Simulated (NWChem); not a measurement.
# C4H4N2 (pyrazine) at 6 levels

Wanted: a comparison of 6 runs (BLYP/cc-pVDZ, TPSS/cc-pVDZ, B3LYP/cc-pVDZ, M06-L/cc-pVDZ, r2SCAN/cc-pVDZ, revPBE/cc-pVDZ) of C4H4N2 (pyrazine). 

The calculation is run with NWChem 7.3.0.

1 further run of the same task is left out (set aside as unsound or not needed).

**What is known from experiment.**

Pyrazine is a planar aromatic ring with two nitrogen atoms opposite each other, whose lone pairs (n) lie in the ring plane and whose π orbitals extend above and below it.

X-ray absorption of the vapour probes the empty orbitals from the 1s levels. At the carbon K-edge, the ground state has pre-edge peaks at 285.3 eV (1s → 1π*) and 285.8 eV (1s → 2π*), a σ*/Rydberg shoulder near 288.2 eV and a 3π* peak near 289.1 eV [2]. At the nitrogen K-edge, the 1π* and 3π* peaks lie at 398.7 and 402.9 eV [2]. The pre-edge positions come from earlier synchrotron work, to which the energy scale was aligned [2]. The 1π*–3π* separations, 3.8 eV for carbon and 4.2 eV for nitrogen, are unaffected by a uniform offset. A non-relativistic calculation should place the absolute energies too low, by roughly 0.1 eV for carbon and 0.2 eV for nitrogen.

Excitation at 266 nm opens vacancies in the π and n orbitals, giving transient bands assigned with the help of calculated spectra [2]:

- **¹B₂u (ππ*):** C 1s → π at 281.4 eV, seen only in about the first 50 fs [2].
- **¹B₃u (nπ*):** C 1s → π* at 287.2 eV; N 1s → n, 1π* and 3π* near 395.3, 397.6 and 401 eV [2].
- **¹Au (nπ*):** C 1s → π* at 284.2 eV; N 1s → n and 1π* at about 396.4 and 399.5 eV [2].

A carbon 1s → n band centred at 282.2 eV, initially broad, is shared by both nπ* states [2]. These bands belong to moving molecules, so a spectrum computed at one fixed geometry is not their direct counterpart.

The ring mode Q6a in S₁ (¹B₃u) appears as quantum beats in time-resolved photoelectron imaging of a molecular beam. Their Fourier transform gives 560 ± 40 cm⁻¹ for pyrazine-h4 and 550 ± 40 cm⁻¹ for pyrazine-d4, assigned by agreement with the known S₁ frequencies [1]. The difference lies well within the uncertainties and does not determine the isotope shift.

Sources

[1] "Ultrafast Internal Conversion of Aromatic Molecules Studied by Photoelectron Spectroscopy using Sub-20 fs Laser Pulses" (2014, doi:10.3390/molecules19022410)
[2] "Electronic dynamics created at conical intersections and its dephasing in aqueous solution" (2024, doi:10.1038/s41567-024-02703-w)

The runs below aren't set against these values.

**1. The system as given**

C4H4N2: 10 atoms, total charge 0, spin state singlet. As SMILES, `c1cnccn1`. The C1–H7 distance was set to 2.389 Å, away from the relaxed value. At this shape a bond of the SMILES string is far longer than usual.

Bond lengths: C1–C2 1.388 Å, C2–N3 1.327 Å, N3–C4 1.327 Å, C4–C5 1.388 Å, C1–N6 1.327 Å, C5–N6 1.327 Å, C2–H8 1.086 Å, C4–H9 1.086 Å, C5–H10 1.086 Å. Some angles: C1–C2–N3 122.0°, C2–C1–N6 122.0°, C2–N3–C4 116.1°, N3–C4–C5 122.0°, C4–C5–N6 122.0°, C1–N6–C5 116.1°, C1–C2–H8 120.8°, N3–C2–H8 117.2°, N3–C4–H9 117.2°, C5–C4–H9 120.8°. A long bond or contact: C2–C5 2.645 Å.

**2. A single-point energy at BLYP/cc-pVDZ (run 1)**

c4h4n2.nw

```
start c4h4n2
title "C4H4N2"
memory total 2200 mb

geometry units angstrom noautosym nocenter noautoz
C        0.026840      -0.005821      -0.019601
C       -0.948360      -0.275221       0.931199
N       -1.422360       0.665779       1.737299
C       -0.909760       1.879379       1.581299
C        0.065440       2.148779       0.630599
N        0.539540       1.207779      -0.175501
H        0.851400      -1.732600      -1.450700
H       -1.355160      -1.276121       1.042799
H       -1.284560       2.664279       2.231799
H        0.472240       3.149679       0.518899
end

basis spherical bse
* library cc-pVDZ
end

dft
xc becke88 lyp
mult 1
grid fine
convergence energy 1e-08
maxiter 100
mulliken
print low
end

task dft energy
```

On the command line:

```
$ nwchem c4h4n2.nw > c4h4n2.out
```

The program printed:

```text
[...]
 d= 0,ls=0.0,diis     1   -263.9836472386 -4.70D+02  1.49D-02  8.22D-01     3.0
[...]
 d= 0,ls=0.0,diis    15   -264.0836938113 -1.47D-09  1.31D-07  2.79D-10    35.4
         Total DFT energy =     -264.083693811302
      One electron energy =     -763.603132387555
           Coulomb energy =      329.989709034683
    Exchange-Corr. energy =      -36.746956228118
 Nuclear repulsion energy =      206.276685769688
[...]
      Total Density - Mulliken Population Analysis
     ---------------------------------------------
    Atom       Charge   Shell Charges
 -----------   ------   -------------------------------------------------------
    1 C    6     6.04   2.01  0.71  0.54  1.93  0.76  0.08
    2 C    6     5.88   2.01  0.69  0.37  2.09  0.62  0.09
    3 N    7     7.08   2.01  0.80  0.70  2.36  1.16  0.04
    4 C    6     5.92   2.01  0.69  0.38  2.11  0.64  0.09
    5 C    6     5.91   2.01  0.69  0.38  2.10  0.63  0.09
    6 N    7     7.05   2.01  0.79  0.69  2.38  1.13  0.04
    7 H    1     1.11   0.51  0.59  0.00
    8 H    1     1.00   0.76  0.21  0.03
    9 H    1     1.01   0.76  0.22  0.03
   10 H    1     1.01   0.77  0.22  0.03
[...]
```

Run time: 36 s. Hardware: 1 thread of Intel Xeon 6975P-C (Granite Rapids), shared host; peak memory 0.12 GiB.

**3. The energy at TPSS/cc-pVDZ (run 2)**

input.nw

```
start input
memory total 2200 mb
charge 0

geometry units bohr noautosym nocenter noautoz
   C      0.05072025    -0.01100010    -0.03704052
   C     -1.79214067    -0.52009231     1.75971108
   N     -2.68787085     1.25813997     3.28301931
   C     -1.71919724     3.55151159     2.98822203
   C      0.12366368     4.06060381     1.19165940
   N      1.01958283     2.28237153    -0.33164882
   H      1.60891282    -3.27413948    -2.74142569
   H     -2.56088126    -2.41151919     1.97060451
   H     -2.42746659     5.03475763     4.21748888
   H      0.89240427     5.95203069     0.98057700
end

basis spherical bse
   * library cc-pVDZ
end

dft
   xc xtpss03 ctpss03
   grid fine
   convergence energy 1e-08
   iterations 100
   mulliken
   print low
end

task dft energy
```

On the command line:

```
$ nwchem input.nw > input.out
```

The program printed:

```text
[...]
 d= 0,ls=0.0,diis     1   -264.1368771887 -4.70D+02  1.33D-02  5.97D-01     3.3
[...]
 d= 0,ls=0.0,diis    14   -264.2218073383 -2.84D-09  8.55D-07  4.05D-09    37.8
         Total DFT energy =     -264.221807338290
      One electron energy =     -763.545980405927
           Coulomb energy =      329.936373538260
    Exchange-Corr. energy =      -36.888871478061
 Nuclear repulsion energy =      206.276671007438
[...]
      Total Density - Mulliken Population Analysis
     ---------------------------------------------
    Atom       Charge   Shell Charges
 -----------   ------   -------------------------------------------------------
    1 C    6     6.02   2.01  0.71  0.54  1.90  0.77  0.09
    2 C    6     5.87   2.01  0.70  0.38  2.07  0.62  0.10
    3 N    7     7.15   2.01  0.80  0.75  2.34  1.21  0.04
    4 C    6     5.91   2.01  0.69  0.39  2.09  0.64  0.09
    5 C    6     5.90   2.01  0.69  0.39  2.07  0.64  0.10
    6 N    7     7.12   2.01  0.79  0.75  2.35  1.18  0.04
    7 H    1     1.10   0.50  0.60  0.00
    8 H    1     0.97   0.77  0.17  0.03
    9 H    1     0.98   0.77  0.18  0.03
   10 H    1     0.98   0.77  0.18  0.03
[...]
```

Wall time 38 s (1 thread of Intel Xeon 6975P-C (Granite Rapids), shared host); peak memory 0.12 GiB.

Runs 3 to 4 aren't shown in full; the table further down has their settings and results.

**4. A single-point energy at r2SCAN/cc-pVDZ (run 5)**

c4h4n2.xyz

```xyz
10
C4H4N2 energy
C      0.026840    -0.005821    -0.019601
C     -0.948360    -0.275221     0.931199
N     -1.422360     0.665779     1.737299
C     -0.909760     1.879379     1.581299
C      0.065440     2.148779     0.630599
N      0.539540     1.207779    -0.175501
H      0.851400    -1.732600    -1.450700
H     -1.355160    -1.276121     1.042799
H     -1.284560     2.664279     2.231799
H      0.472240     3.149679     0.518899
```

c4h4n2.nw

```
start c4h4n2
title "C4H4N2 energy"
memory 2200 mb

geometry noautosym nocenter noautoz
   load c4h4n2.xyz
end

basis "ao basis" spherical bse
   * library cc-pVDZ
end

dft
   xc r2scan
   grid fine
   convergence energy 1e-08
   iterations 100
   mulliken
end

task dft energy
```

On the command line:

```
$ nwchem c4h4n2.nw > c4h4n2.out
```

The program printed:

```text
[...]
          Wavefunction type:  closed shell.
          No. of atoms     :    10
          No. of electrons :    42
[...]
          Charge           :     0
          Spin multiplicity:     1
[...]
          AO basis - number of functions:   104
[...]
              XC Information
              --------------
                      r^2SCAN Method XC Functional
               r^2SCAN metaGGA Exchange Functional  1.000
                     r^2SCAN Correlation Potential  1.000
[...]
 d= 0,ls=0.0,diis     1   -263.9419042956 -4.70D+02  1.27D-02  5.88D-01     3.3
[...]
 d= 0,ls=0.0,diis    14   -264.0188773370 -3.95D-09  7.72D-07  3.18D-09    37.6
         Total DFT energy =     -264.018877337020
      One electron energy =     -763.403404368878
           Coulomb energy =      329.761360441545
    Exchange-Corr. energy =      -36.653519179375
 Nuclear repulsion energy =      206.276685769688
[...]
      Total Density - Mulliken Population Analysis
     ---------------------------------------------
    Atom       Charge   Shell Charges
 -----------   ------   -------------------------------------------------------
    1 C    6     6.03   2.01  0.71  0.56  1.88  0.78  0.09
    2 C    6     5.87   2.01  0.69  0.40  2.05  0.62  0.10
    3 N    7     7.17   2.01  0.80  0.76  2.32  1.24  0.04
    4 C    6     5.92   2.01  0.69  0.41  2.07  0.65  0.09
    5 C    6     5.90   2.01  0.69  0.41  2.05  0.64  0.10
    6 N    7     7.14   2.01  0.79  0.75  2.33  1.21  0.04
    7 H    1     1.08   0.49  0.59  0.00
    8 H    1     0.96   0.76  0.17  0.03
    9 H    1     0.96   0.76  0.18  0.03
   10 H    1     0.97   0.76  0.18  0.03
[...]
```

It took 38 s on 1 thread of Intel Xeon 6975P-C (Granite Rapids), shared host; peak memory 0.12 GiB.

**5. The energy at revPBE/cc-pVDZ (run 6)**

struct.nw

```
start struct
title "C4H4N2"
memory stack 880 mb heap 220 mb global 1100 mb
geometry units angstroms noautosym nocenter noautoz
 C        0.026840      -0.005821      -0.019601
 C       -0.948360      -0.275221       0.931199
 N       -1.422360       0.665779       1.737299
 C       -0.909760       1.879379       1.581299
 C        0.065440       2.148779       0.630599
 N        0.539540       1.207779      -0.175501
 H        0.851400      -1.732600      -1.450700
 H       -1.355160      -1.276121       1.042799
 H       -1.284560       2.664279       2.231799
 H        0.472240       3.149679       0.518899
end
basis spherical bse
 C library cc-pVDZ
 N library cc-pVDZ
 H library cc-pVDZ
end
dft
 xc revpbe cpbe96
 grid fine
 convergence energy 1e-08
 iterations 100
 mulliken
end
task dft energy
```

On the command line:

```
$ nwchem struct.nw > struct.out
```

The program printed:

```text
[...]
          Wavefunction type:  closed shell.
          No. of atoms     :    10
          No. of electrons :    42
[...]
          Charge           :     0
          Spin multiplicity:     1
[...]
          AO basis - number of functions:   104
[...]
              XC Information
              --------------
                        RevPBE Exchange Functional  1.000
            Perdew 1991 LDA Correlation Functional  1.000 local
           PerdewBurkeErnz. Correlation Functional  1.000 non-local
[...]
 d= 0,ls=0.0,diis     1   -264.0222484074 -4.70D+02  1.40D-02  7.10D-01     3.0
[...]
 d= 0,ls=0.0,diis    15   -264.1111631232 -1.55D-09  3.64D-07  4.24D-09    35.5
         Total DFT energy =     -264.111163123157
      One electron energy =     -763.529531717223
           Coulomb energy =      329.901897483878
    Exchange-Corr. energy =      -36.760214659500
 Nuclear repulsion energy =      206.276685769688
[...]
      Total Density - Mulliken Population Analysis
     ---------------------------------------------
    Atom       Charge   Shell Charges
 -----------   ------   -------------------------------------------------------
    1 C    6     6.03   2.01  0.71  0.55  1.91  0.76  0.09
    2 C    6     5.87   2.01  0.69  0.38  2.07  0.61  0.10
    3 N    7     7.14   2.01  0.80  0.75  2.34  1.20  0.04
    4 C    6     5.91   2.01  0.69  0.39  2.09  0.63  0.09
    5 C    6     5.90   2.01  0.69  0.39  2.08  0.63  0.10
    6 N    7     7.11   2.01  0.79  0.74  2.35  1.17  0.04
    7 H    1     1.10   0.51  0.59  0.00
    8 H    1     0.98   0.77  0.19  0.03
    9 H    1     0.99   0.76  0.20  0.03
   10 H    1     0.99   0.77  0.20  0.03
[...]
```

It took 36 s on 1 thread of Intel Xeon 6975P-C (Granite Rapids), shared host; peak memory 0.12 GiB.

**6. All runs side by side**

```
run           level  energy (Eh)  wall time
  1    BLYP/cc-pVDZ  -264.083694       36 s
  2    TPSS/cc-pVDZ  -264.221807       38 s
  3   B3LYP/cc-pVDZ  -264.159716       32 s
  4   M06-L/cc-pVDZ  -264.135013       45 s
  5  r2SCAN/cc-pVDZ  -264.018877       38 s
  6  revPBE/cc-pVDZ  -264.111163       36 s
```

**7. Results**

| quantity | value |
| --- | --- |
| run 6: total energy | -264.11116 Eh |
| run 6: dipole moment | 2.75 D |
| run 6: HOMO energy | -5.70 eV |
| run 6: LUMO energy | -3.76 eV |
| run 6: HOMO–LUMO gap | 1.95 eV |

**Reading.** Over runs 3, 4, 5, 6 the dipole moment (its size) runs from 2.47 D (B3LYP/cc-pVDZ) to 2.75 D (revPBE/cc-pVDZ). Over runs 3, 4, 5, 6 the HOMO–LUMO gap runs from 1.95 eV (revPBE/cc-pVDZ) to 3.30 eV (B3LYP/cc-pVDZ). Totals of different functionals can't be ranked against each other. In runs 1, 2, 3, 4, 5, 6 a closed-shell determinant meets a far-stretched bond, which it describes badly. All runs together took 3.8 min, the longest 45 s.
